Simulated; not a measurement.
# SiH2 (triplet): correlated methods under varied settings at scale of all distances = 1.000

Aim: run SiH2 (triplet) at one geometry under a spread of methods and options, and see what each costs and gives.

Program: an electronic-structure code, Gaussian basis. Level of theory: the settings change from run to run. These are calculated values, not measurements.

17 further runs of the same task are left out: 10 that didn't finish, 7 set aside as unsound or not needed.

## 1. The geometry

The geometry derives from a PBE0/def2-TZVP stationary point (not a proven minimum). All distances are scaled together.

3 atoms, charge 0, spin multiplicity 3.

Atoms are counted from 1 here; the program's logs count them from 0.

Bond lengths: Si1–H2 1.486 Å, Si1–H3 1.486 Å. Angles: H2–Si1–H3 118.7°.

## 2. CASCI(2,5)/cc-pVDZ

Input file in.yaml:

```yaml
crystal:
  periodic: [false, false, false]
  atoms:
    - {symbol: Si, position_ang: [0.000000, -0.050740, 0.000000]}
    - {symbol: H, position_ang: [0.000000, 0.706913, -1.278374]}
    - {symbol: H, position_ang: [0.000000, 0.706912, 1.278374]}
basis:
  gaussian: {orbitals: cc-pVDZ}
magnetization: {spin_polarized: false, initial_magnetization: 2}
correlation: {active_space: {window: {electrons: 2, orbitals: 5}, fixed_orbitals: true}}
scf: {lower_state_search: off}
output: {forces: true}
```

On the command line:

```console
dft run in.yaml --threads 1 --pin off --events-out ev --progress --plain --max-ram 2393MiB
```

Output:

```text
Functional definition: HF
  name "HF"
  cite "Fock, Z. Phys. 61, 126 (1930) doi:10.1007/BF01340294"
  parent pbe
  exchange = exact_x
  correlation = 0
these checks for a lower state are left out or cut short: starts, cluster_reference, orbital_swaps, neighbouring_geometries, increment
271 factors; integrals over basis functions are off by at most 1.2e-3 eV
mean field evaluation 1: about -7890.8958 eV, gradient 7.5e0 eV
mean field evaluation 2: about -7890.8970 eV, gradient 7.5e0 eV
mean field evaluation 4: about -7891.5625 eV, gradient 5.5e-1 eV
mean field evaluation 8: about -7891.5673 eV, gradient 3.9e-4 eV
mean field -7891.56728094 eV, -290.0097484781 hartree, gradient 1.0e-6 eV, S^2 2.000000; 0 other end points of the search recorded, 0 dependent functions left out
reference -7891.56728094 eV, -290.0097484781 hartree; 9, 7 occupied and 19, 21 virtual orbitals, 271 factors
state -7891.56728094 eV, -290.0097484781 hartree
the calculation of the forces begins
Total energy: -7891.56728094 eV, -290.0097484781 hartree
Atom 0 at     0.000000    -0.050740     0.000000 Å, force     0.000000     0.026559     0.000000 eV/Å
Atom 1 at     0.000000     0.706913    -1.278374 Å, force    -0.000000    -0.013279     0.088737 eV/Å
Atom 2 at     0.000000     0.706912     1.278374 Å, force    -0.000000    -0.013279    -0.088737 eV/Å
Dipole moment:     0.000000    -0.049880    -0.000000 e Å
Checks for a lower state left out: starts, cluster_reference, orbital_swaps, neighbouring_geometries, increment
```

Wall time 0.15 s (1 thread of Arm Neoverse V2, shared host).

From the report: 6 determinants; active occupations 1.00, 1.00, 0.00, 0.00, 0.00. 

## 3. MP2 on UHF/cc-pVDZ

Input file in.yaml:

```yaml
crystal:
  periodic: [false, false, false]
  atoms:
    - {symbol: Si, position_ang: [0.000000, -0.050740, 0.000000]}
    - {symbol: H, position_ang: [0.000000, 0.706913, -1.278374]}
    - {symbol: H, position_ang: [0.000000, 0.706912, 1.278374]}
basis:
  gaussian: {orbitals: cc-pVDZ}
magnetization: {spin_polarized: true, initial_magnetization: 2}
correlation: {method: mp2, electrons: outside_noble_gas}
```

Same command.

Output:

```text
Functional definition: HF
  name "HF"
  cite "Fock, Z. Phys. 61, 126 (1930) doi:10.1007/BF01340294"
  parent pbe
  exchange = exact_x
  correlation = 0
271 factors; integrals over basis functions are off by at most 1.2e-3 eV
mean field evaluation 1: about -7890.9496 eV, gradient 6.5e0 eV
mean field evaluation 2: about -7890.9511 eV, gradient 6.5e0 eV
mean field evaluation 4: about -7891.6025 eV, gradient 6.8e-1 eV
mean field evaluation 8: about -7891.6155 eV, gradient 3.0e-3 eV
mean field -7891.61551042 eV, -290.0115208790 hartree, gradient 3.0e-6 eV, S^2 2.005576; 0 other end points of the search recorded, 0 dependent functions left out
5 core orbitals not correlated: weight in the atoms' cores, before any rotation towards them, 1.000 or more for the frozen orbitals, at most 0.000 for the correlated occupied ones
reference -7891.61551042 eV, -290.0115208790 hartree; 4, 2 occupied and 19, 21 virtual orbitals, 271 factors
second order -1.97106491 eV of doubles, -0.00000000 eV of singles
Total energy: -7893.58657533 eV, -290.0839561783 hartree
```

It took 0.12 s on 1 thread of Arm Neoverse V2, shared host.

From the report: ⟨S²⟩ of the determinant 2.006 (pure triplet: 2.00).

## 4. CASCI(4,6)/cc-pVDZ

Edit in.yaml of step 3 so:

```diff
@@ -8,3 +8,3 @@
   gaussian: {orbitals: cc-pVDZ}
-magnetization: {spin_polarized: true, initial_magnetization: 2}
-correlation: {method: mp2, electrons: outside_noble_gas}
+magnetization: {spin_polarized: false, initial_magnetization: 2}
+correlation: {active_space: {window: {electrons: 4, orbitals: 6}, fixed_orbitals: true}}
```

Launched as before.

Output:

```text
Functional definition: HF
  name "HF"
  cite "Fock, Z. Phys. 61, 126 (1930) doi:10.1007/BF01340294"
  parent pbe
  exchange = exact_x
  correlation = 0
271 factors; integrals over basis functions are off by at most 1.2e-3 eV
mean field evaluation 1: about -7890.8958 eV, gradient 7.5e0 eV
mean field evaluation 2: about -7890.8970 eV, gradient 7.5e0 eV
mean field evaluation 4: about -7891.5625 eV, gradient 5.5e-1 eV
mean field evaluation 8: about -7891.5673 eV, gradient 3.9e-4 eV
mean field -7891.56728094 eV, -290.0097484781 hartree, gradient 1.0e-6 eV, S^2 2.000000; 0 other end points of the search recorded, 0 dependent functions left out
reference -7891.56728094 eV, -290.0097484781 hartree; 9, 7 occupied and 19, 21 virtual orbitals, 271 factors
state -7891.70676468 eV, -290.0148744110 hartree
Total energy: -7891.70676468 eV, -290.0148744110 hartree
```

It took 0.09 s on 1 thread of Arm Neoverse V2, shared host.

From the report: 48 determinants; active occupations 1.99, 1.00, 1.00, 0.01, 0.00, 0.00.

## 5. CCSD(T) on UHF/cc-pVDZ

Input file in.yaml:

```yaml
crystal:
  periodic: [false, false, false]
  atoms:
    - {symbol: Si, position_ang: [0.000000, -0.050740, 0.000000]}
    - {symbol: H, position_ang: [0.000000, 0.706913, -1.278374]}
    - {symbol: H, position_ang: [0.000000, 0.706912, 1.278374]}
basis:
  gaussian: {orbitals: cc-pVDZ, fitting: {mean_field: def2-universal-jkfit}}
magnetization: {spin_polarized: true, initial_magnetization: 2}
correlation: {method: ccsd_t, electrons: outside_noble_gas}
```

The command is unchanged.

Output (excerpt; [...] marks lines left out):

```text
Functional definition: HF
  name "HF"
  cite "Fock, Z. Phys. 61, 126 (1930) doi:10.1007/BF01340294"
  parent pbe
[...]
164 factors; integrals over basis functions are off by at most 3.7e-1 eV
[...]
mean field -7891.61578748 eV, -290.0115310607 hartree, gradient 2.6e-6 eV, S^2 2.005574; 0 other end points of the search recorded, 0 dependent functions left out
5 core orbitals not correlated: weight in the atoms' cores, before any rotation towards them, 1.000 or more for the frozen orbitals, at most 0.000 for the correlated occupied ones
reference -7891.61578748 eV, -290.0115310607 hartree; 4, 2 occupied and 19, 21 virtual orbitals, 164 factors
second order -1.96470210 eV of doubles, -0.00000000 eV of singles
cycle   1  -2.39087902 eV  change   -4.3e-1 eV  update   5.1e-2
[...]
cycle   9  -2.56642718 eV  change    2.9e-7 eV  update   3.1e-6
perturbative correction -0.05035131 eV, -0.0018503764 hartree
Total energy: -7894.23256597 eV, -290.1076958963 hartree
```

Wall time 0.24 s (1 thread of Arm Neoverse V2, shared host).

From the report: ⟨S²⟩ of the determinant 2.006 (pure triplet: 2.00); correlation -2.6168 eV; T1 0.015; largest double amplitude 0.04.

## 6. MP2 on ROHF/cc-pVDZ

Edit in.yaml of step 5 so:

```diff
@@ -8,3 +8,5 @@
   gaussian: {orbitals: cc-pVDZ, fitting: {mean_field: def2-universal-jkfit}}
-magnetization: {spin_polarized: true, initial_magnetization: 2}
-correlation: {method: ccsd_t, electrons: outside_noble_gas}
+magnetization: {spin_polarized: false, initial_magnetization: 2}
+correlation: {method: mp2, electrons: outside_noble_gas}
+accuracy: high
+output: {forces: true}
```

The command is unchanged.

Output (excerpt; [...] marks lines left out):

```text
Functional definition: HF
  name "HF"
  cite "Fock, Z. Phys. 61, 126 (1930) doi:10.1007/BF01340294"
  parent pbe
[...]
164 factors; integrals over basis functions are off by at most 3.7e-1 eV
[...]
mean field -7891.56756918 eV, -290.0097590708 hartree, gradient 1.1e-8 eV, S^2 2.000000; 0 other end points of the search recorded, 0 dependent functions left out
[...]
5 core orbitals not correlated: weight in the atoms' cores, before any rotation towards them, 1.000 or more for the frozen orbitals, at most 0.000 for the correlated occupied ones
reference -7891.56756918 eV, -290.0097590708 hartree; 4, 2 occupied and 19, 21 virtual orbitals, 164 factors
second order -1.97811500 eV of doubles, -0.03077334 eV of singles
[...]
Total energy: -7893.57645752 eV, -290.0835843555 hartree
Atom 0 at     0.000000    -0.050740     0.000000 Å, force    -0.000000    -0.004815    -0.000000 eV/Å
Atom 1 at     0.000000     0.706913    -1.278374 Å, force     0.000000     0.002407     0.010532 eV/Å
Atom 2 at     0.000000     0.706912     1.278374 Å, force     0.000000     0.002407    -0.010532 eV/Å
Dipole moment:     0.000000    -0.029714    -0.000000 e Å
```

Run time: 0.12 s. Hardware: 1 thread of Arm Neoverse V2, shared host.

## 7. MRCISD+Q(relaxed)(2,4)/cc-pVDZ

Input file in.yaml:

```yaml
crystal:
  periodic: [false, false, false]
  atoms:
    - {symbol: Si, position_ang: [0.000000, -0.050740, 0.000000]}
    - {symbol: H, position_ang: [0.000000, 0.706913, -1.278374]}
    - {symbol: H, position_ang: [0.000000, 0.706912, 1.278374]}
basis:
  gaussian: {orbitals: cc-pVDZ}
magnetization: {spin_polarized: false, initial_magnetization: 2}
correlation: {method: fic_mrcisd_q_relaxed, electrons: outside_noble_gas, active_space: {window: {electrons: 2, orbitals: 4}}}
accuracy: high
scf: {lower_state_search: off}
```

Launched as before.

Output (excerpt; [...] marks lines left out):

```text
Functional definition: HF
  name "HF"
  cite "Fock, Z. Phys. 61, 126 (1930) doi:10.1007/BF01340294"
  parent pbe
[...]
547 factors; integrals over basis functions are off by at most 3.1e-9 eV
[...]
mean field -7891.56730601 eV, -290.0097493995 hartree, gradient 2.6e-8 eV, S^2 2.000000; 0 other end points of the search recorded, 0 dependent functions left out
reference -7891.56730601 eV, -290.0097493995 hartree; 9, 7 occupied and 19, 21 virtual orbitals, 547 factors
state -7891.66483363 eV, -290.0133334733 hartree
contracted CI cycle   1: correlation 0.00000000 eV, 0.0000000000 hartree, residual 1.12e1 eV
contracted CI cycle   2: correlation -2.37575056 eV, -0.0873072229 hartree, residual 1.75e0 eV
contracted CI cycle   3: correlation -2.45005729 eV, -0.0900379448 hartree, residual 5.11e-1 eV
contracted CI cycle   4: correlation -2.45682776 eV, -0.0902867548 hartree, residual 1.51e-1 eV
[...]
contracted CI cycle   7: correlation -2.45751163 eV, -0.0903118866 hartree, residual 4.75e-3 eV
contracted CI cycle   8: correlation -2.45751216 eV, -0.0903119062 hartree, residual 1.23e-3 eV
contracted CI cycle   9: correlation -2.45751220 eV, -0.0903119075 hartree, residual 3.30e-4 eV
contracted CI cycle  10: correlation -2.45751220 eV, -0.0903119076 hartree, residual 9.46e-5 eV
contracted CI cycle  11: correlation -2.45751220 eV, -0.0903119076 hartree, residual 3.39e-5 eV
contracted CI cycle  12: correlation -2.45751220 eV, -0.0903119076 hartree, residual 1.08e-5 eV
contracted CI cycle  13: correlation -2.45751220 eV, -0.0903119076 hartree, residual 2.67e-6 eV
contracted CI cycle  14: correlation -2.45751220 eV, -0.0903119076 hartree, residual 6.96e-7 eV
state -7891.66483363 eV, -290.0133334733 hartree; corrected -7894.27214643 eV, -290.1091504516 hartree
Total energy: -7894.27214643 eV, -290.1091504516 hartree
Checks for a lower state left out: stability, starts, cluster_reference, orbital_swaps, neighbouring_geometries, increment
```

Run time: 0.72 s. Hardware: 1 thread of Arm Neoverse V2, shared host.

From the report: 8 determinants; active occupations 1.00, 1.00, 0.00, 0.00.

## 8. CCSD(T) on ROHF/def2-TZVP

Input file in.yaml:

```yaml
crystal:
  periodic: [false, false, false]
  atoms:
    - {symbol: Si, position_ang: [0.000000, -0.050740, 0.000000]}
    - {symbol: H, position_ang: [0.000000, 0.706913, -1.278374]}
    - {symbol: H, position_ang: [0.000000, 0.706912, 1.278374]}
basis:
  gaussian: {orbitals: def2-TZVP}
magnetization: {spin_polarized: false, initial_magnetization: 2}
hamiltonian: {pseudopotentials: {relativity: none}}
correlation: {method: ccsd_t, electrons: outside_noble_gas}
accuracy: high
scf: {lower_state_search: off}
```

The command is unchanged.

Output (excerpt; [...] marks lines left out):

```text
Functional definition: HF
  name "HF"
  cite "Fock, Z. Phys. 61, 126 (1930) doi:10.1007/BF01340294"
  parent pbe
[...]
741 factors; integrals over basis functions are off by at most 3.6e-9 eV
[...]
mean field -7891.77582102 eV, -290.0174121845 hartree, gradient 1.3e-8 eV, S^2 2.000000; 0 other end points of the search recorded, 0 dependent functions left out
5 core orbitals not correlated: weight in the atoms' cores, before any rotation towards them, 1.000 or more for the frozen orbitals, at most 0.000 for the correlated occupied ones
reference -7891.77582102 eV, -290.0174121845 hartree; 4, 2 occupied and 40, 42 virtual orbitals, 741 factors
second order -2.28932070 eV of doubles, -0.03180895 eV of singles
cycle   1  -2.76130054 eV  change   -4.4e-1 eV  update   5.4e-2
[...]
cycle  20  -2.95012857 eV  change   4.8e-12 eV  update  5.0e-10
perturbative correction -0.08056787 eV, -0.0029608148 hartree
Total energy: -7894.80651746 eV, -290.1287882246 hartree
Checks for a lower state left out: stability, starts, cluster_reference, orbital_swaps, neighbouring_geometries, increment
```

It took 1.1 s on 1 thread of Arm Neoverse V2, shared host.

From the report: correlation -3.0307 eV; T1 0.024; largest double amplitude 0.04.

## 9. HF/cc-pVDZ

Input file in.yaml:

```yaml
crystal:
  periodic: [false, false, false]
  atoms:
    - {symbol: Si, position_ang: [0.000000, -0.050740, 0.000000]}
    - {symbol: H, position_ang: [0.000000, 0.706913, -1.278374]}
    - {symbol: H, position_ang: [0.000000, 0.706912, 1.278374]}
basis:
  gaussian: {orbitals: cc-pVDZ}
magnetization: {spin_polarized: true, initial_magnetization: 2}
hamiltonian: {xc: hf}
accuracy: high
output: {orbitals: {seedname: orbitals}}
```

Same command.

Output:

```text
Functional definition: HF
  name "HF"
  cite "Fock, Z. Phys. 61, 126 (1930) doi:10.1007/BF01340294"
  parent pbe
  exchange = exact_x
  correlation = 0
547 factors; integrals over basis functions are off by at most 3.1e-9 eV
mean field evaluation 1: about -7890.9419 eV, gradient 6.5e0 eV
mean field evaluation 2: about -7890.9492 eV, gradient 6.5e0 eV
mean field evaluation 4: about -7891.6014 eV, gradient 6.9e-1 eV
mean field evaluation 8: about -7891.6155 eV, gradient 7.0e-4 eV
mean field evaluation 16: about -7891.6155 eV, gradient 2.9e-8 eV
mean field -7891.61553540 eV, -290.0115217968 hartree, gradient 2.9e-8 eV, S^2 2.005576; 0 other end points of the search recorded, 0 dependent functions left out
reference -7891.61553540 eV, -290.0115217968 hartree; 9, 7 occupied and 19, 21 virtual orbitals, 547 factors
Total energy: -7891.61553540 eV, -290.0115217968 hartree
```

It took 0.18 s on 1 thread of Arm Neoverse V2, shared host.

From the report: ⟨S²⟩ of the determinant 2.006 (pure triplet: 2.00).

## 10. NEVPT2(4,7)/def2-SVP

Input file in.yaml:

```yaml
crystal:
  periodic: [false, false, false]
  atoms:
    - {symbol: Si, position_ang: [0.000000, -0.050740, 0.000000]}
    - {symbol: H, position_ang: [0.000000, 0.706913, -1.278374]}
    - {symbol: H, position_ang: [0.000000, 0.706912, 1.278374]}
basis:
  gaussian: {orbitals: def2-SVP}
magnetization: {spin_polarized: false, initial_magnetization: 2}
correlation: {method: sc_nevpt2, electrons: valence, active_space: {window: {electrons: 4, orbitals: 7}}}
```

Same command.

Output:

```text
Functional definition: HF
  name "HF"
  cite "Fock, Z. Phys. 61, 126 (1930) doi:10.1007/BF01340294"
  parent pbe
  exchange = exact_x
  correlation = 0
272 factors; integrals over basis functions are off by at most 8.0e-4 eV
mean field evaluation 1: about -7888.4107 eV, gradient 7.6e0 eV
mean field evaluation 2: about -7888.4108 eV, gradient 7.6e0 eV
mean field evaluation 4: about -7889.0383 eV, gradient 5.1e-1 eV
mean field evaluation 8: about -7889.0420 eV, gradient 5.6e-6 eV
mean field -7889.04197449 eV, -289.9169451779 hartree, gradient 7.2e-6 eV, S^2 2.000000; 0 other end points of the search recorded, 0 dependent functions left out
reference -7889.04197449 eV, -289.9169451779 hartree; 9, 7 occupied and 19, 21 virtual orbitals, 272 factors
state -7889.89297045 eV, -289.9482187026 hartree
state -7889.89297045 eV, -289.9482187026 hartree; corrected -7891.12911694 eV, -289.9936462482 hartree
Total energy: -7891.12911694 eV, -289.9936462482 hartree
```

Run time: 1.2 s. Hardware: 1 thread of Arm Neoverse V2, shared host.

From the report: 220 determinants; active occupations 1.96, 1.00, 1.00, 0.02, 0.01, 0.01, 0.00.

## 11. The runs in one table

Where basis and cores are those of an earlier FCI/cc-pVDZ run (-7894.2518 eV), and the state is the same kind, the miss against it is given.

```tsv
level	correlated	functions	energy (eV)	from FCI (meV)	time
CASCI(2,5)/cc-pVDZ		28	-7891.5673	2684.5	0.15 s
MP2 on UHF/cc-pVDZ	outside noble gas	28	-7893.5866	665.2	0.12 s
CASCI(4,6)/cc-pVDZ		28	-7891.7068	2545.0	0.09 s
CCSD(T) on UHF/cc-pVDZ	outside noble gas	28	-7894.2326	19.2	0.24 s
MP2 on ROHF/cc-pVDZ	outside noble gas	28	-7893.5765	675.3	0.12 s
MRCISD+Q(relaxed)(2,4)/cc-pVDZ	outside noble gas	28	-7894.2721	-20.3	0.72 s
CCSD(T) on ROHF/def2-TZVP	outside noble gas	49	-7894.8065		1.1 s
HF/cc-pVDZ		28	-7891.6155	2636.3	0.18 s
NEVPT2(4,7)/def2-SVP	valence	28	-7891.1291		1.2 s
```

## 12. Outcome

```
quantity                        value
    runs                            9
quickest   CASCI(4,6)/cc-pVDZ, 0.09 s
 slowest  NEVPT2(4,7)/def2-SVP, 1.2 s
```

Total energies in different bases, with other cores or another treatment of relativity can't be set against each other. NEVPT2(4,7)/def2-SVP took 13 times as long as CASCI(4,6)/cc-pVDZ; the jobs differ in more than the method. Among the correlated runs with a miss given, it spans -20 to +675 meV. Hartree-Fock, CASSCF and CASCI lack dynamic correlation by design.
